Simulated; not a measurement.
# CH2Al (sextet): from Hartree-Fock to the top rungs, 6-31G

Aim: climb from Hartree-Fock through coupled cluster and multireference methods for CH2Al (sextet) at one geometry and basis, and see what each rung misses.

The runs use an electronic-structure code, Gaussian basis; 6-31G, core rule «outside noble gas», up to 6 orbitals frozen.

Plan: UHF; CCSD(T) on ROHF; CCSD(T) on UHF; BCCD(T) on ROHF; CISD; CCSDT(Q) on ROHF; CCSDT(Q) on UHF; CISDTQ; CASSCF and MRCISD+Q, 9 electrons in 10 orbitals; CASSCF and NEVPT2, 9 electrons in 10 orbitals; Full CI.

15 further runs of the same task are left out: 4 for a known fault of the program, 5 that didn't finish, 6 set aside as unsound or not needed.

## (1) The system

The geometry is a PBE0/def2-TZVP stationary point (not a proven minimum) of the parent state, kept for this charge and spin.

4 atoms, charge 0, spin multiplicity 6.

Atoms are counted from 1 here; the program's logs count them from 0.

Bond lengths: Al1–C2 1.948 Å, C2–H3 1.088 Å, C2–H4 1.088 Å. Angles: Al1–C2–H3 122.6°, Al1–C2–H4 122.6°, H3–C2–H4 114.8°.

In the tables R marks a restricted open-shell determinant and U an unrestricted one; 'valence' is the active space of 9 electrons in 10 orbitals; energies count from the table's Hartree-Fock row.

## (2) UHF

in.yaml reads:

```yaml
crystal:
  periodic: [false, false, false]
  atoms:
    - {symbol: Al, position_ang: [0.000000, 0.000000, 0.695038]}
    - {symbol: C, position_ang: [0.000000, 0.000000, -1.252764]}
    - {symbol: H, position_ang: [0.000000, 0.916303, -1.838714]}
    - {symbol: H, position_ang: [0.000000, -0.916304, -1.838714]}
basis:
  gaussian: {orbitals: 6-31G}
magnetization: {spin_polarized: true, initial_magnetization: 5}
hamiltonian: {xc: hf}
output: {orbitals: {seedname: orbitals}}
```

Started as:

```sh
dft run in.yaml --threads 1 --pin off --events-out ev --progress --plain --max-ram 2393MiB
```

Output:

```text
Functional definition: HF
  name "HF"
  cite "Fock, Z. Phys. 61, 126 (1930) doi:10.1007/BF01340294"
  parent pbe
  exchange = exact_x
  correlation = 0
329 factors; integrals over basis functions are off by at most 2.7e-4 eV
mean field evaluation 1: about -7634.4989 eV, gradient 9.3e0 eV
mean field evaluation 2: about -7634.5070 eV, gradient 9.3e0 eV
mean field evaluation 4: about -7635.6571 eV, gradient 1.2e0 eV
mean field evaluation 8: about -7635.6948 eV, gradient 7.5e-4 eV
mean field -7635.69483742 eV, -280.6066096154 hartree, gradient 1.6e-5 eV, S^2 8.760552; 0 other end points of the search recorded, 0 dependent functions left out
reference -7635.69483742 eV, -280.6066096154 hartree; 13, 8 occupied and 13, 18 virtual orbitals, 329 factors
Total energy: -7635.69483742 eV, -280.6066096154 hartree
```

Run time: 0.15 s. Hardware: 1 thread of Arm Neoverse V2, shared host.

From the report: ⟨S²⟩ of the determinant 8.761 (pure sextet: 8.75).

## (3) CCSD(T) on ROHF

Edit in.yaml of step 2 so:

```diff
@@ -9,4 +9,4 @@
   gaussian: {orbitals: 6-31G}
-magnetization: {spin_polarized: true, initial_magnetization: 5}
-hamiltonian: {xc: hf}
-output: {orbitals: {seedname: orbitals}}
+magnetization: {spin_polarized: false, initial_magnetization: 5}
+correlation: {method: ccsd_t, electrons: outside_noble_gas}
+output: {forces: true}
```

Same command.

Output, cut to the lines that bear on the results:

```text
Functional definition: HF
  name "HF"
  cite "Fock, Z. Phys. 61, 126 (1930) doi:10.1007/BF01340294"
  parent pbe
[...]
329 factors; integrals over basis functions are off by at most 2.7e-4 eV
[...]
mean field -7635.61319096 eV, -280.6036091633 hartree, gradient 1.2e-6 eV, S^2 8.750000; 3 other end points of the search recorded, 0 dependent functions left out
determinant -7635.61319096 eV, -280.6036091633 hartree, with singles and doubles -7637.78265477 eV, -280.6833354878 hartree
determinant -7632.86356061 eV, -280.5025621115 hartree, with singles and doubles -7635.15759538 eV, -280.5868663345 hartree
determinant -7632.35523084 eV, -280.4838813371 hartree, with singles and doubles -7634.61871849 eV, -280.5670629740 hartree
determinant -7632.16283712 eV, -280.4768109983 hartree, with singles and doubles -7634.53520539 eV, -280.5639939242 hartree
6 core orbitals not correlated: weight in the atoms' cores, before any rotation towards them, 1.000 or more for the frozen orbitals, at most 0.000 for the correlated occupied ones
reference -7635.61319096 eV, -280.6036091633 hartree; 7, 2 occupied and 13, 18 virtual orbitals, 329 factors
second order -1.63408294 eV of doubles, -0.04038097 eV of singles
cycle   1  -2.16955200 eV  change   -8.8e-5 eV  update   2.0e-4
[...]
cycle   7  -2.16966123 eV  change   -7.1e-7 eV  update   7.3e-7
perturbative correction -0.02357912 eV, -0.0008665167 hartree
[...]
Total energy: -7637.80643131 eV, -280.6842092595 hartree
Atom 0 at     0.000000     0.000000     0.695038 Å, force    -0.000000     0.000000     5.637046 eV/Å
Atom 1 at     0.000000     0.000000    -1.252764 Å, force    -0.000000    -0.000000    -7.325090 eV/Å
Atom 2 at     0.000000     0.916303    -1.838714 Å, force     0.000000     1.091914     0.844022 eV/Å
Atom 3 at     0.000000    -0.916304    -1.838714 Å, force    -0.000000    -1.091914     0.844022 eV/Å
Dipole moment:     0.000000     0.000000    -0.884999 e Å
```

It took 0.72 s on 1 thread of Arm Neoverse V2, shared host.

From the report: correlation -2.1932 eV; T1 0.014; largest double amplitude 0.03.

## (4) CCSD(T) on UHF

Edit in.yaml of step 3 so:

```diff
@@ -9,3 +9,3 @@
   gaussian: {orbitals: 6-31G}
-magnetization: {spin_polarized: false, initial_magnetization: 5}
+magnetization: {spin_polarized: true, initial_magnetization: 5}
 correlation: {method: ccsd_t, electrons: outside_noble_gas}
```

Same command.

Output, cut to the lines that bear on the results:

```text
Functional definition: HF
  name "HF"
  cite "Fock, Z. Phys. 61, 126 (1930) doi:10.1007/BF01340294"
  parent pbe
[...]
329 factors; integrals over basis functions are off by at most 2.7e-4 eV
[...]
mean field -7635.69483742 eV, -280.6066096154 hartree, gradient 9.3e-6 eV, S^2 8.760552; 3 other end points of the search recorded, 0 dependent functions left out
determinant -7635.69483742 eV, -280.6066096154 hartree, with singles and doubles -7637.78354935 eV, -280.6833683631 hartree
determinant -7632.93229863 eV, -280.5050881875 hartree, with singles and doubles -7635.15831211 eV, -280.5868926737 hartree
determinant -7632.44859247 eV, -280.4873123139 hartree, with singles and doubles -7634.61926885 eV, -280.5670831993 hartree
determinant -7632.26606063 eV, -280.4806043923 hartree, with singles and doubles -7634.53805245 eV, -280.5640985519 hartree
6 core orbitals not correlated: weight in the atoms' cores, before any rotation towards them, 1.000 or more for the frozen orbitals, at most 0.000 for the correlated occupied ones
reference -7635.69483742 eV, -280.6066096154 hartree; 7, 2 occupied and 13, 18 virtual orbitals, 329 factors
second order -1.61803148 eV of doubles, -0.00000000 eV of singles
cycle   1  -2.08876228 eV  change   -5.0e-5 eV  update   2.0e-4
[...]
cycle   6  -2.08883832 eV  change   -3.6e-6 eV  update   1.6e-6
perturbative correction -0.02354248 eV, -0.0008651700 hartree
[...]
Total energy: -7637.80721822 eV, -280.6842381779 hartree
Atom 0 at     0.000000     0.000000     0.695038 Å, force    -0.000000     0.000000     5.637239 eV/Å
Atom 1 at     0.000000     0.000000    -1.252764 Å, force     0.000000    -0.000000    -7.326773 eV/Å
Atom 2 at     0.000000     0.916303    -1.838714 Å, force     0.000000     1.091614     0.844767 eV/Å
Atom 3 at     0.000000    -0.916304    -1.838714 Å, force    -0.000000    -1.091614     0.844767 eV/Å
Dipole moment:     0.000000     0.000000    -0.885047 e Å
```

It took 0.69 s on 1 thread of Arm Neoverse V2, shared host.

From the report: ⟨S²⟩ of the determinant 8.761 (pure sextet: 8.75); correlation -2.1124 eV; T1 0.007; largest double amplitude 0.03.

## (5) BCCD(T) on ROHF

Edit in.yaml of step 4 so:

```diff
@@ -9,4 +9,3 @@
   gaussian: {orbitals: 6-31G}
-magnetization: {spin_polarized: true, initial_magnetization: 5}
-correlation: {method: ccsd_t, electrons: outside_noble_gas}
-output: {forces: true}
+magnetization: {spin_polarized: false, initial_magnetization: 5}
+correlation: {method: bccd_t, electrons: outside_noble_gas}
```

Launched as before.

Output, cut to the lines that bear on the results:

```text
Functional definition: HF
  name "HF"
  cite "Fock, Z. Phys. 61, 126 (1930) doi:10.1007/BF01340294"
  parent pbe
[...]
329 factors; integrals over basis functions are off by at most 2.7e-4 eV
[...]
mean field -7635.61319096 eV, -280.6036091633 hartree, gradient 1.2e-6 eV, S^2 8.750000; 3 other end points of the search recorded, 0 dependent functions left out
determinant -7635.61319096 eV, -280.6036091633 hartree, with singles and doubles -7637.78265477 eV, -280.6833354878 hartree
determinant -7632.86356061 eV, -280.5025621115 hartree, with singles and doubles -7635.15759538 eV, -280.5868663345 hartree
determinant -7632.35523084 eV, -280.4838813371 hartree, with singles and doubles -7634.61871849 eV, -280.5670629740 hartree
determinant -7632.16283712 eV, -280.4768109983 hartree, with singles and doubles -7634.53520539 eV, -280.5639939242 hartree
6 core orbitals not correlated: weight in the atoms' cores, before any rotation towards them, 1.000 or more for the frozen orbitals, at most 0.000 for the correlated occupied ones
reference -7635.61319096 eV, -280.6036091633 hartree; 7, 2 occupied and 13, 18 virtual orbitals, 329 factors
second order -1.63408294 eV of doubles, -0.04038097 eV of singles
cycle   1  -2.16987591 eV  change   -4.1e-4 eV  update   2.4e-3
[...]
cycle   7  -2.16897670 eV  change    1.0e-6 eV  update   4.0e-6
perturbative correction -0.02409048 eV, -0.0008853086 hartree
Total energy: -7637.80625813 eV, -280.6842028953 hartree
```

Run time: 0.6 s. Hardware: 1 thread of Arm Neoverse V2, shared host.

From the report: correlation -2.1931 eV; largest double amplitude 0.03.

## (6) CISD

Edit in.yaml of step 5 so:

```diff
@@ -10,2 +10,2 @@
 magnetization: {spin_polarized: false, initial_magnetization: 5}
-correlation: {method: bccd_t, electrons: outside_noble_gas}
+correlation: {active_space: {ras: {orbitals: [2, 5, 13], electrons: 9, max_holes: 2, max_particles: 2}, fixed_orbitals: true}}
```

Same command.

Output:

```text
Functional definition: HF
  name "HF"
  cite "Fock, Z. Phys. 61, 126 (1930) doi:10.1007/BF01340294"
  parent pbe
  exchange = exact_x
  correlation = 0
329 factors; integrals over basis functions are off by at most 2.7e-4 eV
mean field evaluation 1: about -7633.9906 eV, gradient 1.2e1 eV
mean field evaluation 2: about -7633.9925 eV, gradient 1.2e1 eV
mean field evaluation 4: about -7635.5784 eV, gradient 1.3e0 eV
mean field evaluation 8: about -7635.6132 eV, gradient 3.0e-4 eV
mean field -7635.61319096 eV, -280.6036091633 hartree, gradient 1.2e-6 eV, S^2 8.750000; 0 other end points of the search recorded, 0 dependent functions left out
reference -7635.61319096 eV, -280.6036091633 hartree; 13, 8 occupied and 13, 18 virtual orbitals, 329 factors
state -7637.73199324 eV, -280.6814737109 hartree
Total energy: -7637.73199324 eV, -280.6814737109 hartree
```

Run time: 1 s. Hardware: 1 thread of Arm Neoverse V2, shared host.

From the report: 8,525 determinants.

## (7) CCSDT(Q) on ROHF

Edit in.yaml of step 6 so:

```diff
@@ -10,2 +10,2 @@
 magnetization: {spin_polarized: false, initial_magnetization: 5}
-correlation: {active_space: {ras: {orbitals: [2, 5, 13], electrons: 9, max_holes: 2, max_particles: 2}, fixed_orbitals: true}}
+correlation: {method: ccsdt_q, electrons: outside_noble_gas}
```

The command is unchanged.

Output, cut to the lines that bear on the results:

```text
Functional definition: HF
  name "HF"
  cite "Fock, Z. Phys. 61, 126 (1930) doi:10.1007/BF01340294"
  parent pbe
[...]
570 factors; integrals over basis functions are off by at most 2.4e-7 eV
[...]
mean field -7635.61336719 eV, -280.6036156397 hartree, gradient 1.3e-6 eV, S^2 8.750000; 3 other end points of the search recorded, 0 dependent functions left out
determinant -7635.61336719 eV, -280.6036156397 hartree, with singles and doubles -7637.78282043 eV, -280.6833415756 hartree
determinant -7632.86371397 eV, -280.5025677477 hartree, with singles and doubles -7635.15774383 eV, -280.5868717898 hartree
determinant -7632.35540551 eV, -280.4838877562 hartree, with singles and doubles -7634.61888478 eV, -280.5670690850 hartree
determinant -7632.16302880 eV, -280.4768180426 hartree, with singles and doubles -7634.53538946 eV, -280.5640006886 hartree
6 core orbitals not correlated: weight in the atoms' cores, before any rotation towards them, 1.000 or more for the frozen orbitals, at most 0.000 for the correlated occupied ones
reference -7635.61336719 eV, -280.6036156397 hartree; 7, 2 occupied and 13, 18 virtual orbitals, 570 factors
second order -1.63410123 eV of doubles, -0.04037975 eV of singles
cycle   1  -2.00970336 eV  change   -3.3e-1 eV  update   4.5e-2
[...]
cycle  15  -2.20063610 eV  change    1.5e-7 eV  update   2.4e-7
perturbative correction -0.00179853 eV, -0.0000660947 hartree
Total energy: -7637.81580182 eV, -280.6845536194 hartree
```

Wall time 2.6 s (1 thread of Arm Neoverse V2, shared host).

From the report: correlation -2.2024 eV; T1 0.014; largest double amplitude 0.03.

## (8) CCSDT(Q) on UHF

Edit in.yaml of step 7 so:

```diff
@@ -9,3 +9,3 @@
   gaussian: {orbitals: 6-31G}
-magnetization: {spin_polarized: false, initial_magnetization: 5}
+magnetization: {spin_polarized: true, initial_magnetization: 5}
 correlation: {method: ccsdt_q, electrons: outside_noble_gas}
```

Same command.

Output, cut to the lines that bear on the results:

```text
Functional definition: HF
  name "HF"
  cite "Fock, Z. Phys. 61, 126 (1930) doi:10.1007/BF01340294"
  parent pbe
[...]
570 factors; integrals over basis functions are off by at most 2.4e-7 eV
[...]
mean field -7635.69501094 eV, -280.6066159920 hartree, gradient 1.2e-6 eV, S^2 8.760552; 3 other end points of the search recorded, 0 dependent functions left out
determinant -7635.69501094 eV, -280.6066159920 hartree, with singles and doubles -7637.78371530 eV, -280.6833744614 hartree
determinant -7632.93244850 eV, -280.5050936950 hartree, with singles and doubles -7635.15846058 eV, -280.5868981302 hartree
determinant -7632.44876279 eV, -280.4873185730 hartree, with singles and doubles -7634.61943507 eV, -280.5670893078 hartree
determinant -7632.26625754 eV, -280.4806116288 hartree, with singles and doubles -7634.53823666 eV, -280.5641053215 hartree
6 core orbitals not correlated: weight in the atoms' cores, before any rotation towards them, 1.000 or more for the frozen orbitals, at most 0.000 for the correlated occupied ones
reference -7635.69501094 eV, -280.6066159920 hartree; 7, 2 occupied and 13, 18 virtual orbitals, 570 factors
second order -1.61805002 eV of doubles, -0.00000000 eV of singles
cycle   1  -1.93474773 eV  change   -3.2e-1 eV  update   4.2e-2
[...]
cycle  14  -2.11997019 eV  change    5.0e-7 eV  update   5.7e-7
perturbative correction -0.00181169 eV, -0.0000665783 hartree
Total energy: -7637.81679282 eV, -280.6845900378 hartree
```

Wall time 2.3 s (1 thread of Arm Neoverse V2, shared host).

From the report: ⟨S²⟩ of the determinant 8.761 (pure sextet: 8.75); correlation -2.1218 eV; T1 0.007; largest double amplitude 0.03.

(Continued in part 2 of 2.)
